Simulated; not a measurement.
# CHAl (singlet): wB97M-V, B2PLYP, RKS PBE0 over a scan of the scale of all distances, 6-31G

How well do these functionals follow the top wave-function level for CHAl (singlet) over a scan of the scale of all distances?

Program: an electronic-structure code, Gaussian basis. Level of theory: 6-31G, all electrons in the functionals, frozen cores in the correlation of double hybrids and RPA. These are calculated values, not measurements.

To be run: wB97M-V, B2PLYP, RKS PBE0, at 0.873; 1.000; 1.127; 1.283; 1.511; 1.754; 1.978; 2.356.

15 further runs of the same task are left out: 1 for a known fault of the program, 11 that didn't finish, 3 set aside as unsound or not needed.

## Step 1: The geometry

The geometry derives from a PBE0/def2-TZVP stationary point (not a proven minimum). All distances are scaled together.

3 atoms, charge 0, spin multiplicity 1.

Atoms are counted from 1 here; the program's logs count them from 0.

Bond lengths: Al1–C2 1.850 Å, C2–H3 1.096 Å. Angles: Al1–C2–H3 134.6°.

No dispersion term is added; wB97M-V holds VV10 nonlocal correlation.

The geometry shown and the zero of energy belong to the point 1.000. The yardstick, FCI, and other wave-function levels (R restricted, U unrestricted, valence and pair active spaces) come from earlier runs.

## Step 2: wB97M-V, 0.873

in.yaml reads:

```yaml
crystal:
  periodic: [false, false, false]
  atoms:
    - {symbol: Al, position_ang: [0.000000, 0.029404, 0.542175]}
    - {symbol: C, position_ang: [0.000000, -0.109045, -1.067355]}
    - {symbol: H, position_ang: [0.000000, 0.512266, -1.794783]}
basis:
  gaussian: {orbitals: 6-31G}
magnetization: {spin_polarized: true, initial_magnetization: 0}
hamiltonian: {xc: {name: wB97M-V}}
output: {orbitals: {seedname: orbitals}}
```

Started as:

```
dft run in.yaml --threads 1 --pin off --events-out ev --progress --plain --max-ram 2393MiB
```

The log of the run (excerpt; [...] marks lines left out):

```text
Functional definition: wB97M-V
  name "wB97M-V"
  cite "Mardirossian & Head-Gordon, J. Chem. Phys. 144, 214110 (2016) doi:10.1063/1.4952647"
  cite "Becke, J. Chem. Phys. 107, 8554 (1997) doi:10.1063/1.475007"
  cite "Vydrov & Van Voorhis, J. Chem. Phys. 133, 244103 (2010) doi:10.1063/1.3521275"
  # Of w^i u^j: cxij and so on, Table III.
[...]
  gx(w, u) = 1 - cx + cx01*u + cx10*w
  gss(w, u) = css00 + css04*u^4 + css10*w + css20*w^2 + css43*w^4*u^3
  gos(w, u) = cos00 + cos10*w + (cos20 + cos21*u)*w^2 + (cos60 + cos61*u)*w^6
[...]
      + integral(e_c_pw_mod_opposite_spin*gos(b97_w_opposite, b97_u_opposite)) + vv10(b, c)
299 factors; integrals over basis functions are off by at most 2.5e-4 eV
121 factors; integrals over basis functions are off by at most 3.2e-6 eV
[...]
mean field -7641.77224994 eV, -280.8299504061 hartree, gradient 1.9e-6 eV, S^2 0.917236; 11 other end points of the search recorded, 0 dependent functions left out
reference -7641.77228330 eV, -280.8299516321 hartree; 10, 10 occupied and 14, 14 virtual orbitals, 299 factors
Total energy: -7641.77228330 eV, -280.8299516321 hartree
```

Run time: 23 s. Hardware: 1 thread of Arm Neoverse V1, shared host.

From the report: ⟨S²⟩ of the determinant 0.917 (pure singlet: 0.00). The determinant is far from a pure spin state, so its energy mixes those of several spin states (harmless only where they are near-degenerate, as at dissociation).

## Step 3: wB97M-V, 1.000

in.yaml reads:

```yaml
crystal:
  periodic: [false, false, false]
  atoms:
    - {symbol: Al, position_ang: [0.000000, 0.033682, 0.621048]}
    - {symbol: C, position_ang: [0.000000, -0.124908, -1.222629]}
    - {symbol: H, position_ang: [0.000000, 0.586788, -2.055880]}
basis:
  gaussian: {orbitals: 6-31G}
magnetization: {spin_polarized: true, initial_magnetization: 0}
hamiltonian: {xc: {name: wB97M-V}}
output: {orbitals: {seedname: orbitals}}
```

Same command.

The log of the run (excerpt; [...] marks lines left out):

```text
Functional definition: wB97M-V
  name "wB97M-V"
  cite "Mardirossian & Head-Gordon, J. Chem. Phys. 144, 214110 (2016) doi:10.1063/1.4952647"
  cite "Becke, J. Chem. Phys. 107, 8554 (1997) doi:10.1063/1.475007"
  cite "Vydrov & Van Voorhis, J. Chem. Phys. 133, 244103 (2010) doi:10.1063/1.3521275"
  # Of w^i u^j: cxij and so on, Table III.
[...]
  gx(w, u) = 1 - cx + cx01*u + cx10*w
[...]
297 factors; integrals over basis functions are off by at most 2.7e-4 eV
121 factors; integrals over basis functions are off by at most 2.9e-6 eV
[...]
mean field -7643.40812453 eV, -280.8900676882 hartree, gradient 4.5e-6 eV, S^2 1.016391; 13 other end points of the search recorded, 0 dependent functions left out
reference -7643.40815689 eV, -280.8900688776 hartree; 10, 10 occupied and 14, 14 virtual orbitals, 297 factors
Total energy: -7643.40815689 eV, -280.8900688776 hartree
```

Run time: 59 s. Hardware: 1 thread of Arm Neoverse V1, shared host.

From the report: ⟨S²⟩ of the determinant 1.016 (pure singlet: 0.00). The determinant is far from a pure spin state, so its energy mixes those of several spin states (harmless only where they are near-degenerate, as at dissociation).

## Step 4: wB97M-V, 1.127

in.yaml reads:

```yaml
crystal:
  periodic: [false, false, false]
  atoms:
    - {symbol: Al, position_ang: [0.000000, 0.037959, 0.699921]}
    - {symbol: C, position_ang: [0.000000, -0.140772, -1.377903]}
    - {symbol: H, position_ang: [0.000000, 0.661310, -2.316977]}
basis:
  gaussian: {orbitals: 6-31G}
magnetization: {spin_polarized: true, initial_magnetization: 0}
hamiltonian: {xc: {name: wB97M-V}}
output: {orbitals: {seedname: orbitals}}
```

Launched as before.

The log of the run:

```text
Functional definition: wB97M-V
  name "wB97M-V"
  cite "Mardirossian & Head-Gordon, J. Chem. Phys. 144, 214110 (2016) doi:10.1063/1.4952647"
  cite "Becke, J. Chem. Phys. 107, 8554 (1997) doi:10.1063/1.475007"
  cite "Vydrov & Van Voorhis, J. Chem. Phys. 133, 244103 (2010) doi:10.1063/1.3521275"
  # Of w^i u^j: cxij and so on, Table III.
  parameter omega = 0.3/bohr
  parameter cx = 0.15
  parameter cx01 = 1.007
  parameter cx10 = 0.259
  parameter css00 = 0.443
  parameter css04 = -1.437
  parameter css10 = -4.535
  parameter css20 = -3.390
  parameter css43 = 4.278
  parameter cos00 = 1.000
  parameter cos10 = 1.358
  parameter cos20 = 2.924
  parameter cos21 = -8.812
  parameter cos60 = -1.390
  parameter cos61 = 9.142
  parameter b = 6.0
  parameter c = 0.01
  gx(w, u) = 1 - cx + cx01*u + cx10*w
  gss(w, u) = css00 + css04*u^4 + css10*w + css20*w^2 + css43*w^4*u^3
  gos(w, u) = cos00 + cos10*w + (cos20 + cos21*u)*w^2 + (cos60 + cos61*u)*w^6
  exchange = spin_sum(e_x_unif_sr(omega)*gx(b97_w, b97_u_x)) + cx*exact_x_sr(omega) + exact_x_lr(omega)
  correlation = spin_sum(e_c_pw_mod_same_spin*gss(b97_w, b97_u_same))
      + integral(e_c_pw_mod_opposite_spin*gos(b97_w_opposite, b97_u_opposite)) + vv10(b, c)
297 factors; integrals over basis functions are off by at most 2.9e-4 eV
121 factors; integrals over basis functions are off by at most 5.2e-6 eV
mean field evaluation 1: about -7638.8269 eV, gradient 2.1e1 eV
mean field evaluation 2: about -7633.9113 eV, gradient 3.3e1 eV
mean field evaluation 4: about -7642.4230 eV, gradient 8.0e-1 eV
mean field evaluation 8: about -7642.4693 eV, gradient 1.5e-1 eV
mean field evaluation 16: about -7642.4706 eV, gradient 5.1e-5 eV
mean field evaluation 32: about -7643.2653 eV, gradient 2.8e-4 eV
mean field evaluation 64: about -7642.4692 eV, gradient 9.8e-2 eV
mean field evaluation 96: about -7643.2514 eV, gradient 4.7e-1 eV
mean field -7643.26529110 eV, -280.8848186568 hartree, gradient 8.4e-6 eV, S^2 1.009363; 8 other end points of the search recorded, 0 dependent functions left out
reference -7643.26532376 eV, -280.8848198567 hartree; 10, 10 occupied and 14, 14 virtual orbitals, 297 factors
Total energy: -7643.26532376 eV, -280.8848198567 hartree
```

It took 19 s on 1 thread of Arm Neoverse V1, shared host.

From the report: ⟨S²⟩ of the determinant 1.009 (pure singlet: 0.00). The determinant is far from a pure spin state, so its energy mixes those of several spin states (harmless only where they are near-degenerate, as at dissociation).

From 1.000: +13.8 kJ/mol.

## Step 5: wB97M-V, 1.283

in.yaml reads:

```yaml
crystal:
  periodic: [false, false, false]
  atoms:
    - {symbol: Al, position_ang: [0.000000, 0.043214, 0.796805]}
    - {symbol: C, position_ang: [0.000000, -0.160257, -1.568633]}
    - {symbol: H, position_ang: [0.000000, 0.752849, -2.637694]}
basis:
  gaussian: {orbitals: 6-31G}
magnetization: {spin_polarized: true, initial_magnetization: 0}
hamiltonian: {xc: {name: wB97M-V}}
output: {forces: true, orbitals: {seedname: orbitals}}
```

Launched as before.

The log of the run:

```text
Functional definition: wB97M-V
  name "wB97M-V"
  cite "Mardirossian & Head-Gordon, J. Chem. Phys. 144, 214110 (2016) doi:10.1063/1.4952647"
  cite "Becke, J. Chem. Phys. 107, 8554 (1997) doi:10.1063/1.475007"
  cite "Vydrov & Van Voorhis, J. Chem. Phys. 133, 244103 (2010) doi:10.1063/1.3521275"
  # Of w^i u^j: cxij and so on, Table III.
  parameter omega = 0.3/bohr
  parameter cx = 0.15
  parameter cx01 = 1.007
  parameter cx10 = 0.259
  parameter css00 = 0.443
  parameter css04 = -1.437
  parameter css10 = -4.535
  parameter css20 = -3.390
  parameter css43 = 4.278
  parameter cos00 = 1.000
  parameter cos10 = 1.358
  parameter cos20 = 2.924
  parameter cos21 = -8.812
  parameter cos60 = -1.390
  parameter cos61 = 9.142
  parameter b = 6.0
  parameter c = 0.01
  gx(w, u) = 1 - cx + cx01*u + cx10*w
  gss(w, u) = css00 + css04*u^4 + css10*w + css20*w^2 + css43*w^4*u^3
  gos(w, u) = cos00 + cos10*w + (cos20 + cos21*u)*w^2 + (cos60 + cos61*u)*w^6
  exchange = spin_sum(e_x_unif_sr(omega)*gx(b97_w, b97_u_x)) + cx*exact_x_sr(omega) + exact_x_lr(omega)
  correlation = spin_sum(e_c_pw_mod_same_spin*gss(b97_w, b97_u_same))
      + integral(e_c_pw_mod_opposite_spin*gos(b97_w_opposite, b97_u_opposite)) + vv10(b, c)
297 factors; integrals over basis functions are off by at most 3.0e-4 eV
121 factors; integrals over basis functions are off by at most 8.7e-6 eV
mean field evaluation 1: about -7638.7397 eV, gradient 1.6e1 eV
mean field evaluation 2: about -7635.3156 eV, gradient 2.7e1 eV
mean field evaluation 4: about -7641.2285 eV, gradient 4.5e-1 eV
mean field evaluation 8: about -7641.2478 eV, gradient 1.1e-1 eV
mean field evaluation 16: about -7641.2487 eV, gradient 1.2e-4 eV
mean field evaluation 32: about -7642.1611 eV, gradient 1.3e-1 eV
mean field evaluation 64: about -7642.1230 eV, gradient 4.5e-1 eV
mean field evaluation 96: about -7638.7397 eV, gradient 1.6e1 eV
mean field -7642.16121305 eV, -280.8442445367 hartree, gradient 5.6e-8 eV, S^2 0.985833; 9 other end points of the search recorded, 0 dependent functions left out
the calculation of the forces begins
reference -7642.16124633 eV, -280.8442457598 hartree; 10, 10 occupied and 14, 14 virtual orbitals, 297 factors
Total energy: -7642.16124633 eV, -280.8442457598 hartree
Atom 0 at     0.000000     0.043214     0.796805 Å, force    -0.000000    -0.168710    -2.129142 eV/Å
Atom 1 at     0.000000    -0.160257    -1.568633 Å, force     0.000000     2.766786    -0.950069 eV/Å
Atom 2 at     0.000000     0.752849    -2.637694 Å, force    -0.000000    -2.598076     3.079211 eV/Å
Dipole moment:    -0.000000     0.156955     0.388160 e Å
```

Wall time 23 s (1 thread of Arm Neoverse V1, shared host).

From the report: ⟨S²⟩ of the determinant 0.986 (pure singlet: 0.00). The determinant is far from a pure spin state, so its energy mixes those of several spin states (harmless only where they are near-degenerate, as at dissociation).

From 1.000: +120.3 kJ/mol.

## Step 6: wB97M-V, 1.511

in.yaml reads:

```yaml
crystal:
  periodic: [false, false, false]
  atoms:
    - {symbol: Al, position_ang: [0.000000, 0.050893, 0.938404]}
    - {symbol: C, position_ang: [0.000000, -0.188736, -1.847392]}
    - {symbol: H, position_ang: [0.000000, 0.886636, -3.106435]}
basis:
  gaussian: {orbitals: 6-31G}
magnetization: {spin_polarized: true, initial_magnetization: 0}
hamiltonian: {xc: {name: wB97M-V}}
output: {forces: true, orbitals: {seedname: orbitals}}
```

Same command.

The log of the run:

```text
Functional definition: wB97M-V
  name "wB97M-V"
  cite "Mardirossian & Head-Gordon, J. Chem. Phys. 144, 214110 (2016) doi:10.1063/1.4952647"
  cite "Becke, J. Chem. Phys. 107, 8554 (1997) doi:10.1063/1.475007"
  cite "Vydrov & Van Voorhis, J. Chem. Phys. 133, 244103 (2010) doi:10.1063/1.3521275"
  # Of w^i u^j: cxij and so on, Table III.
  parameter omega = 0.3/bohr
  parameter cx = 0.15
  parameter cx01 = 1.007
  parameter cx10 = 0.259
  parameter css00 = 0.443
  parameter css04 = -1.437
  parameter css10 = -4.535
  parameter css20 = -3.390
  parameter css43 = 4.278
  parameter cos00 = 1.000
  parameter cos10 = 1.358
  parameter cos20 = 2.924
  parameter cos21 = -8.812
  parameter cos60 = -1.390
  parameter cos61 = 9.142
  parameter b = 6.0
  parameter c = 0.01
  gx(w, u) = 1 - cx + cx01*u + cx10*w
  gss(w, u) = css00 + css04*u^4 + css10*w + css20*w^2 + css43*w^4*u^3
  gos(w, u) = cos00 + cos10*w + (cos20 + cos21*u)*w^2 + (cos60 + cos61*u)*w^6
  exchange = spin_sum(e_x_unif_sr(omega)*gx(b97_w, b97_u_x)) + cx*exact_x_sr(omega) + exact_x_lr(omega)
  correlation = spin_sum(e_c_pw_mod_same_spin*gss(b97_w, b97_u_same))
      + integral(e_c_pw_mod_opposite_spin*gos(b97_w_opposite, b97_u_opposite)) + vv10(b, c)
297 factors; integrals over basis functions are off by at most 2.6e-4 eV
121 factors; integrals over basis functions are off by at most 1.2e-5 eV
mean field evaluation 1: about -7638.5759 eV, gradient 1.1e1 eV
mean field evaluation 2: about -7638.3212 eV, gradient 1.4e1 eV
mean field evaluation 4: about -7639.8182 eV, gradient 5.5e-1 eV
mean field evaluation 8: about -7639.8312 eV, gradient 7.6e-2 eV
mean field evaluation 16: about -7639.8314 eV, gradient 3.6e-4 eV
mean field evaluation 32: about -7640.2211 eV, gradient 7.6e-4 eV
mean field evaluation 64: about -7640.1845 eV, gradient 5.2e-4 eV
mean field evaluation 96: about -7640.1622 eV, gradient 7.3e-1 eV
mean field -7640.22113807 eV, -280.7729480961 hartree, gradient 1.6e-7 eV, S^2 0.943989; 9 other end points of the search recorded, 0 dependent functions left out
the calculation of the forces begins
reference -7640.22117278 eV, -280.7729493717 hartree; 10, 10 occupied and 14, 14 virtual orbitals, 297 factors
Total energy: -7640.22117278 eV, -280.7729493717 hartree
Atom 0 at     0.000000     0.050893     0.938404 Å, force    -0.000000    -0.049136    -2.084779 eV/Å
Atom 1 at     0.000000    -0.188736    -1.847392 Å, force     0.000000     2.439500    -1.051124 eV/Å
Atom 2 at     0.000000     0.886636    -3.106435 Å, force    -0.000000    -2.390364     3.135902 eV/Å
Dipole moment:    -0.000000     0.095804     0.897407 e Å
```

It took 21 s on 1 thread of Arm Neoverse V1, shared host.

From the report: ⟨S²⟩ of the determinant 0.944 (pure singlet: 0.00). The determinant is far from a pure spin state, so its energy mixes those of several spin states (harmless only where they are near-degenerate, as at dissociation).

From 1.000: +307.5 kJ/mol.

## Step 7: wB97M-V, 1.754

in.yaml reads:

```yaml
crystal:
  periodic: [false, false, false]
  atoms:
    - {symbol: Al, position_ang: [0.000000, 0.059078, 1.089318]}
    - {symbol: C, position_ang: [0.000000, -0.219089, -2.144491]}
    - {symbol: H, position_ang: [0.000000, 1.029226, -3.606013]}
basis:
  gaussian: {orbitals: 6-31G}
magnetization: {spin_polarized: true, initial_magnetization: 0}
hamiltonian: {xc: {name: wB97M-V}}
output: {forces: true, orbitals: {seedname: orbitals}}
```

The command is unchanged.

The log of the run:

```text
Functional definition: wB97M-V
  name "wB97M-V"
  cite "Mardirossian & Head-Gordon, J. Chem. Phys. 144, 214110 (2016) doi:10.1063/1.4952647"
  cite "Becke, J. Chem. Phys. 107, 8554 (1997) doi:10.1063/1.475007"
  cite "Vydrov & Van Voorhis, J. Chem. Phys. 133, 244103 (2010) doi:10.1063/1.3521275"
  # Of w^i u^j: cxij and so on, Table III.
  parameter omega = 0.3/bohr
  parameter cx = 0.15
  parameter cx01 = 1.007
  parameter cx10 = 0.259
  parameter css00 = 0.443
  parameter css04 = -1.437
  parameter css10 = -4.535
  parameter css20 = -3.390
  parameter css43 = 4.278
  parameter cos00 = 1.000
  parameter cos10 = 1.358
  parameter cos20 = 2.924
  parameter cos21 = -8.812
  parameter cos60 = -1.390
  parameter cos61 = 9.142
  parameter b = 6.0
  parameter c = 0.01
  gx(w, u) = 1 - cx + cx01*u + cx10*w
  gss(w, u) = css00 + css04*u^4 + css10*w + css20*w^2 + css43*w^4*u^3
  gos(w, u) = cos00 + cos10*w + (cos20 + cos21*u)*w^2 + (cos60 + cos61*u)*w^6
  exchange = spin_sum(e_x_unif_sr(omega)*gx(b97_w, b97_u_x)) + cx*exact_x_sr(omega) + exact_x_lr(omega)
  correlation = spin_sum(e_c_pw_mod_same_spin*gss(b97_w, b97_u_same))
      + integral(e_c_pw_mod_opposite_spin*gos(b97_w_opposite, b97_u_opposite)) + vv10(b, c)
297 factors; integrals over basis functions are off by at most 1.8e-4 eV
121 factors; integrals over basis functions are off by at most 1.6e-5 eV
mean field evaluation 1: about -7636.5414 eV, gradient 1.0e1 eV
mean field evaluation 2: about -7635.3557 eV, gradient 1.7e1 eV
mean field evaluation 4: about -7638.0788 eV, gradient 8.8e-1 eV
mean field evaluation 8: about -7638.1038 eV, gradient 1.9e-1 eV
mean field evaluation 16: about -7638.1062 eV, gradient 3.1e-3 eV
mean field evaluation 32: about -7638.1796 eV, gradient 6.0e-1 eV
mean field evaluation 64: about -7638.3998 eV, gradient 6.4e-1 eV
mean field evaluation 96: about -7638.5337 eV, gradient 1.7e-3 eV
mean field evaluation 128: about -7638.1525 eV, gradient 2.6e0 eV
mean field -7638.53370487 eV, -280.7109360697 hartree, gradient 3.6e-8 eV, S^2 1.108131; 8 other end points of the search recorded, 0 dependent functions left out
the calculation of the forces begins
reference -7638.53374097 eV, -280.7109373967 hartree; 10, 10 occupied and 14, 14 virtual orbitals, 297 factors
Total energy: -7638.53374097 eV, -280.7109373967 hartree
Atom 0 at     0.000000     0.059078     1.089318 Å, force     0.000000     0.013779    -1.031878 eV/Å
Atom 1 at     0.000000    -0.219089    -2.144491 Å, force    -0.000000     1.836358    -1.399886 eV/Å
Atom 2 at     0.000000     1.029226    -3.606013 Å, force    -0.000000    -1.850137     2.431764 eV/Å
Dipole moment:     0.000000    -0.028345     0.986445 e Å
```

Run time: 28 s. Hardware: 1 thread of Arm Neoverse V1, shared host.

From the report: ⟨S²⟩ of the determinant 1.108 (pure singlet: 0.00). The determinant is far from a pure spin state, so its energy mixes those of several spin states (harmless only where they are near-degenerate, as at dissociation).

From 1.000: +470.3 kJ/mol.

(Continued in part 2 of 3.)
